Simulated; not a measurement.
# SiPH₂ (doublet): correlated methods under varied settings at a displaced geometry (v2)

What do other methods and options give for SiPH₂ (doublet) at this geometry, and how long do they take?

Computed with an electronic-structure code, Gaussian basis. Level: the settings change from run to run.

21 further runs of the same task are left out: 2 for a known fault of the program, 4 that didn't finish, 15 set aside as unsound or not needed.

## Step 1: The system

The geometry is a PBE0/def2-TZVP stationary point (not a proven minimum) with its atoms shifted at random (size 0.100 Å).

4 atoms, charge 0, spin multiplicity 2.

Atoms are counted from 1 here; the program's logs count them from 0.

Bond lengths: Si1–P2 2.054 Å, Si1–H3 1.470 Å, Si1–H4 1.563 Å. Angles: P2–Si1–H3 124.1°, P2–Si1–H4 123.3°, H3–Si1–H4 111.8°.

## Step 2: CISD/cc-pVDZ

in.yaml reads:

```yaml
crystal:
  periodic: [false, false, false]
  atoms:
    - {symbol: Si, position_ang: [0.085156, -0.002541, 1.010382]}
    - {symbol: P, position_ang: [-0.079718, 0.005833, -1.037092]}
    - {symbol: H, position_ang: [-0.003098, 1.201394, 1.848924]}
    - {symbol: H, position_ang: [0.080011, -1.309845, 1.867138]}
basis:
  gaussian: {orbitals: cc-pVDZ}
magnetization: {spin_polarized: false, initial_magnetization: 1}
correlation: {active_space: {ras: {orbitals: [5, 1, 30], electrons: 11, max_holes: 2, max_particles: 2}, fixed_orbitals: true}}
scf: {lower_state_search: off}
```

Command:

```
dft run in.yaml --threads 1 --pin off --events-out ev --progress --plain --max-ram 2393MiB
```

Standard output:

```text
Functional definition: HF
  name "HF"
  cite "Fock, Z. Phys. 61, 126 (1930) doi:10.1007/BF01340294"
  parent pbe
  exchange = exact_x
  correlation = 0
these checks for a lower state are left out or cut short: stability, starts, cluster_reference, orbital_swaps, neighbouring_geometries, increment
461 factors; integrals over basis functions are off by at most 1.4e-3 eV
mean field evaluation 1: about -17163.3348 eV, gradient 1.0e1 eV
mean field evaluation 2: about -17163.3561 eV, gradient 1.1e1 eV
mean field evaluation 4: about -17164.1897 eV, gradient 2.0e0 eV
mean field evaluation 8: about -17164.2110 eV, gradient 1.2e-3 eV
mean field -17164.21097983 eV, -630.7731191888 hartree, gradient 4.4e-6 eV, S^2 0.750000; 0 other end points of the search recorded, 0 dependent functions left out
reference -17164.21097983 eV, -630.7731191888 hartree; 16, 15 occupied and 30, 31 virtual orbitals, 461 factors
state -17169.90289748 eV, -630.9822933042 hartree
Total energy: -17169.90289748 eV, -630.9822933042 hartree
Checks for a lower state left out: stability, starts, cluster_reference, orbital_swaps, neighbouring_geometries, increment
```

Wall time 1.8 s (1 thread of Arm Neoverse V1, shared host).

From the report: 59,286 determinants.

## Step 3: MP2 on UHF/6-31G*

in.yaml reads:

```yaml
crystal:
  periodic: [false, false, false]
  atoms:
    - {symbol: Si, position_ang: [0.085156, -0.002541, 1.010382]}
    - {symbol: P, position_ang: [-0.079718, 0.005833, -1.037092]}
    - {symbol: H, position_ang: [-0.003098, 1.201394, 1.848924]}
    - {symbol: H, position_ang: [0.080011, -1.309845, 1.867138]}
basis:
  gaussian: {orbitals: "6-31G*"}
magnetization: {spin_polarized: true, initial_magnetization: 1}
correlation: {method: mp2, electrons: outside_noble_gas}
output: {forces: true}
```

Launched as before.

Standard output:

```text
Functional definition: HF
  name "HF"
  cite "Fock, Z. Phys. 61, 126 (1930) doi:10.1007/BF01340294"
  parent pbe
  exchange = exact_x
  correlation = 0
396 factors; integrals over basis functions are off by at most 8.2e-4 eV
mean field evaluation 1: about -17162.2434 eV, gradient 8.7e0 eV
mean field evaluation 2: about -17162.2731 eV, gradient 8.7e0 eV
mean field evaluation 4: about -17163.2120 eV, gradient 1.6e0 eV
mean field evaluation 8: about -17163.2706 eV, gradient 5.3e-1 eV
mean field evaluation 16: about -17163.4368 eV, gradient 1.2e-2 eV
mean field evaluation 32: about -17163.2443 eV, gradient 7.0e-1 eV
mean field -17163.43678327 eV, -630.7446679898 hartree, gradient 1.6e-6 eV, S^2 1.184078; 1 other end points of the search recorded, 0 dependent functions left out
10 core orbitals not correlated: weight in the atoms' cores, before any rotation towards them, 1.000 or more for the frozen orbitals, at most 0.000 for the correlated occupied ones
reference -17163.43678327 eV, -630.7446679898 hartree; 6, 5 occupied and 26, 27 virtual orbitals, 396 factors
second order -4.09580951 eV of doubles, -0.00000000 eV of singles
the calculation of the forces begins
Total energy: -17167.53259278 eV, -630.8951862131 hartree
Atom 0 at     0.085156    -0.002541     1.010382 Å, force    -0.348655    -1.317992     0.645803 eV/Å
Atom 1 at    -0.079718     0.005833    -1.037092 Å, force     0.100125     0.006165    -0.095939 eV/Å
Atom 2 at    -0.003098     1.201394     1.848924 Å, force     0.119505     0.194868     0.155184 eV/Å
Atom 3 at     0.080011    -1.309845     1.867138 Å, force     0.129025     1.116959    -0.705049 eV/Å
Dipole moment:     0.043205     0.021752     0.415363 e Å
```

It took 0.75 s on 1 thread of Arm Neoverse V1, shared host.

From the report: ⟨S²⟩ of the determinant 1.184 (pure doublet: 0.75).

## Step 4: MP2 on ROHF/cc-pVDZ

in.yaml: that of step 3 with these lines changed.

```diff
@@ -8,4 +8,4 @@
 basis:
-  gaussian: {orbitals: "6-31G*"}
-magnetization: {spin_polarized: true, initial_magnetization: 1}
+  gaussian: {orbitals: cc-pVDZ}
+magnetization: {spin_polarized: false, initial_magnetization: 1}
 correlation: {method: mp2, electrons: outside_noble_gas}
```

Same command.

Standard output:

```text
Functional definition: HF
  name "HF"
  cite "Fock, Z. Phys. 61, 126 (1930) doi:10.1007/BF01340294"
  parent pbe
  exchange = exact_x
  correlation = 0
461 factors; integrals over basis functions are off by at most 1.4e-3 eV
mean field evaluation 1: about -17163.3348 eV, gradient 1.0e1 eV
mean field evaluation 2: about -17163.3561 eV, gradient 1.1e1 eV
mean field evaluation 4: about -17164.1897 eV, gradient 2.0e0 eV
mean field evaluation 8: about -17164.2110 eV, gradient 1.2e-3 eV
mean field evaluation 16: about -17163.5803 eV, gradient 2.7e0 eV
mean field evaluation 32: about -17164.2086 eV, gradient 4.9e-1 eV
mean field -17164.21097983 eV, -630.7731191888 hartree, gradient 4.4e-6 eV, S^2 0.750000; 4 other end points of the search recorded, 0 dependent functions left out
10 core orbitals not correlated: weight in the atoms' cores, before any rotation towards them, 1.000 or more for the frozen orbitals, at most 0.000 for the correlated occupied ones
reference -17164.21097983 eV, -630.7731191888 hartree; 6, 5 occupied and 30, 31 virtual orbitals, 461 factors
second order -5.21057514 eV of doubles, -0.06594320 eV of singles
the calculation of the forces begins
mean field evaluation 64: about -17164.1801 eV, gradient 2.1e-1 eV
Total energy: -17169.48749817 eV, -630.9670276612 hartree
Atom 0 at     0.085156    -0.002541     1.010382 Å, force    -0.197466    -1.285210     1.283631 eV/Å
Atom 1 at    -0.079718     0.005833    -1.037092 Å, force     0.014346     0.006275    -0.856651 eV/Å
Atom 2 at    -0.003098     1.201394     1.848924 Å, force     0.083784     0.255751     0.209939 eV/Å
Atom 3 at     0.080011    -1.309845     1.867138 Å, force     0.099335     1.023183    -0.636920 eV/Å
Dipole moment:     0.029439     0.019519     0.293186 e Å
```

Wall time 1.3 s (1 thread of Arm Neoverse V1, shared host).

## Step 5: NEVPT2(1,3)/cc-pVDZ

in.yaml: that of step 4 with these lines changed.

```diff
@@ -10,3 +10,2 @@
 magnetization: {spin_polarized: false, initial_magnetization: 1}
-correlation: {method: mp2, electrons: outside_noble_gas}
-output: {forces: true}
+correlation: {method: sc_nevpt2, electrons: outside_noble_gas, active_space: {window: {electrons: 1, orbitals: 3}, states: [{multiplicity: 2, weights: [0.5, 1, 0.5]}]}}
```

Same command.

Standard output:

```text
Functional definition: HF
  name "HF"
  cite "Fock, Z. Phys. 61, 126 (1930) doi:10.1007/BF01340294"
  parent pbe
  exchange = exact_x
  correlation = 0
867 factors; integrals over basis functions are off by at most 2.0e-7 eV
mean field evaluation 1: about -17163.3575 eV, gradient 1.0e1 eV
mean field evaluation 2: about -17163.3603 eV, gradient 1.0e1 eV
mean field evaluation 4: about -17164.1898 eV, gradient 2.0e0 eV
mean field evaluation 8: about -17164.2110 eV, gradient 1.2e-3 eV
mean field evaluation 16: about -17164.1137 eV, gradient 1.2e0 eV
mean field -17164.21102357 eV, -630.7731207961 hartree, gradient 2.6e-6 eV, S^2 0.750000; 4 other end points of the search recorded, 0 dependent functions left out
reference -17164.21102357 eV, -630.7731207961 hartree; 16, 15 occupied and 30, 31 virtual orbitals, 867 factors
state -17163.69585908 eV, -630.7541888501 hartree
state -17161.10378607 eV, -630.6589319241 hartree
state -17157.84866128 eV, -630.5393082947 hartree
state -17163.69585908 eV, -630.7541888501 hartree; corrected -17169.56056765 eV, -630.9697129151 hartree
state -17161.10378607 eV, -630.6589319241 hartree; corrected -17166.26869511 eV, -630.8487388306 hartree
state -17157.84866128 eV, -630.5393082947 hartree; corrected -17163.35438490 eV, -630.7416399056 hartree
Total energy: -17166.36308569 eV, -630.8522076205 hartree
```

Run time: 1.5 s. Hardware: 1 thread of Arm Neoverse V1, shared host.

From the report: 3 determinants; active occupations (of the averaged states) 0.50, 0.25, 0.25.

## Step 6: CASSCF(3,4)/cc-pVDZ

in.yaml: that of step 5 with these lines changed.

```diff
@@ -10,2 +10,3 @@
 magnetization: {spin_polarized: false, initial_magnetization: 1}
-correlation: {method: sc_nevpt2, electrons: outside_noble_gas, active_space: {window: {electrons: 1, orbitals: 3}, states: [{multiplicity: 2, weights: [0.5, 1, 0.5]}]}}
+correlation: {active_space: {window: {electrons: 3, orbitals: 4}, states: [{multiplicity: 2, weights: [1, 1]}, {multiplicity: 4, weights: [1]}]}}
+output: {forces: true}
```

The command is unchanged.

Standard output:

```text
Functional definition: HF
  name "HF"
  cite "Fock, Z. Phys. 61, 126 (1930) doi:10.1007/BF01340294"
  parent pbe
  exchange = exact_x
  correlation = 0
867 factors; integrals over basis functions are off by at most 2.0e-7 eV
mean field evaluation 1: about -17163.3575 eV, gradient 1.0e1 eV
mean field evaluation 2: about -17163.3603 eV, gradient 1.0e1 eV
mean field evaluation 4: about -17164.1898 eV, gradient 2.0e0 eV
mean field evaluation 8: about -17164.2110 eV, gradient 1.2e-3 eV
mean field evaluation 16: about -17164.1137 eV, gradient 1.2e0 eV
mean field -17164.21102357 eV, -630.7731207961 hartree, gradient 2.6e-6 eV, S^2 0.750000; 4 other end points of the search recorded, 0 dependent functions left out
reference -17164.21102357 eV, -630.7731207961 hartree; 16, 15 occupied and 30, 31 virtual orbitals, 867 factors
state -17164.81597537 eV, -630.7953523648 hartree
state -17163.39107440 eV, -630.7429882200 hartree
state -17162.68491495 eV, -630.7170373388 hartree
the calculation of the forces begins
Total energy: -17163.63065491 eV, -630.7517926412 hartree
Atom 0 at     0.085156    -0.002541     1.010382 Å, force     0.242954    -1.294473     3.032812 eV/Å
Atom 1 at    -0.079718     0.005833    -1.037092 Å, force    -0.210781     0.011077    -2.523328 eV/Å
Atom 2 at    -0.003098     1.201394     1.848924 Å, force    -0.024342     0.149262     0.170927 eV/Å
Atom 3 at     0.080011    -1.309845     1.867138 Å, force    -0.007831     1.134134    -0.680410 eV/Å
Dipole moment:     0.010798     0.023795     0.250399 e Å
```

Run time: 2.2 s. Hardware: 1 thread of Arm Neoverse V1, shared host.

From the report: 24 determinants; active occupations (of the averaged states) 1.31, 1.29, 0.39, 0.01.

## Step 7: CCSD(T) on ROHF/cc-pVDZ

in.yaml: that of step 6 with these lines changed.

```diff
@@ -10,3 +10,3 @@
 magnetization: {spin_polarized: false, initial_magnetization: 1}
-correlation: {active_space: {window: {electrons: 3, orbitals: 4}, states: [{multiplicity: 2, weights: [1, 1]}, {multiplicity: 4, weights: [1]}]}}
-output: {forces: true}
+correlation: {method: ccsd_t, electrons: all, diis_vectors: 1}
+scf: {lower_state_search: light}
```

Same command.

Standard output:

```text
Functional definition: HF
  name "HF"
  cite "Fock, Z. Phys. 61, 126 (1930) doi:10.1007/BF01340294"
  parent pbe
  exchange = exact_x
  correlation = 0
461 factors; integrals over basis functions are off by at most 1.4e-3 eV
mean field evaluation 1: about -17163.3348 eV, gradient 1.0e1 eV
mean field evaluation 2: about -17163.3561 eV, gradient 1.1e1 eV
mean field evaluation 4: about -17164.1897 eV, gradient 2.0e0 eV
mean field evaluation 8: about -17164.2110 eV, gradient 1.2e-3 eV
mean field evaluation 16: about -17164.2097 eV, gradient 3.4e-1 eV
mean field evaluation 32: about -17164.2082 eV, gradient 5.2e-1 eV
mean field evaluation 64: about -17161.2537 eV, gradient 6.1e-1 eV
mean field evaluation 96: about -17161.2126 eV, gradient 8.7e-3 eV
mean field evaluation 128: about -17161.0748 eV, gradient 4.2e0 eV
mean field -17164.21097983 eV, -630.7731191888 hartree, gradient 4.4e-6 eV, S^2 0.750000; 7 other end points of the search recorded, 0 dependent functions left out
mean field evaluation 160: about -17164.3371 eV, gradient 5.2e-1 eV
determinant -17164.21097983 eV, -630.7731191888 hartree, with singles and doubles -17170.81668840 eV, -631.0158745012 hartree
determinant -17163.10697007 eV, -630.7325475784 hartree, with singles and doubles -17169.46910408 eV, -630.9663516909 hartree
determinant -17161.25344243 eV, -630.6644316941 hartree, with singles and doubles -17167.75664297 eV, -630.9034199057 hartree
determinant -17161.21256539 eV, -630.6629294905 hartree, with singles and doubles -17168.05491623 eV, -630.9143812460 hartree
reference -17164.21097983 eV, -630.7731191888 hartree; 16, 15 occupied and 30, 31 virtual orbitals, 461 factors
second order -5.58176818 eV of doubles, -0.06616325 eV of singles
cycle   1  -6.60608384 eV  change   -3.8e-4 eV  update   1.6e-3
cycle   2  -6.60646221 eV  change   -3.8e-4 eV  update   1.1e-3
cycle   3  -6.60638965 eV  change    7.3e-5 eV  update   5.4e-4
cycle   4  -6.60642268 eV  change   -3.3e-5 eV  update   2.5e-4
cycle   5  -6.60658933 eV  change   -1.7e-4 eV  update   1.4e-4
cycle   6  -6.60666001 eV  change   -7.1e-5 eV  update   9.4e-5
cycle   7  -6.60673308 eV  change   -7.3e-5 eV  update   5.8e-5
cycle   8  -6.60674359 eV  change   -1.1e-5 eV  update   3.8e-5
perturbative correction -0.26997042 eV, -0.0099212300 hartree
Total energy: -17171.08769384 eV, -631.0258337675 hartree
```

It took 11 s on 1 thread of Arm Neoverse V1, shared host.

From the report: correlation -6.8767 eV; T1 0.017; largest double amplitude 0.14.

## Step 8: The runs in one table

Where basis and cores are those of an earlier RCCSDT(Q)/cc-pVDZ run (-17170.7960 eV), and the state is the same kind, the miss against it is given.

| level | correlated | functions | energy (eV) | from RCCSDT(Q) (meV) | time |
| --- | --- | --- | --- | --- | --- |
| CISD/cc-pVDZ | outside noble gas | 46 | -17169.9029 | 893.1 | 1.8 s |
| MP2 on UHF/6-31G* | outside noble gas | 42 | -17167.5326 |  | 0.75 s |
| MP2 on ROHF/cc-pVDZ | outside noble gas | 46 | -17169.4875 | 1308.5 | 1.3 s |
| NEVPT2(1,3)/cc-pVDZ (mean of several states) | outside noble gas | 46 | -17166.3631 |  | 1.5 s |
| CASSCF(3,4)/cc-pVDZ (mean of several states) |  | 46 | -17163.6307 |  | 2.2 s |
| CCSD(T) on ROHF/cc-pVDZ | all | 46 | -17171.0877 |  | 11 s |

## Step 9: What came out

| quantity | value |
| --- | --- |
| runs | 6 |
| quickest | MP2 on UHF/6-31G*, 0.75 s |
| slowest | CCSD(T) on ROHF/cc-pVDZ, 11 s |

Total energies in different bases, with other cores or another treatment of relativity can't be set against each other. CCSD(T) on ROHF/cc-pVDZ took 14 times as long as MP2 on UHF/6-31G*; the jobs differ in more than the method. Among the correlated runs with a miss given, it spans +893 to +1308 meV.
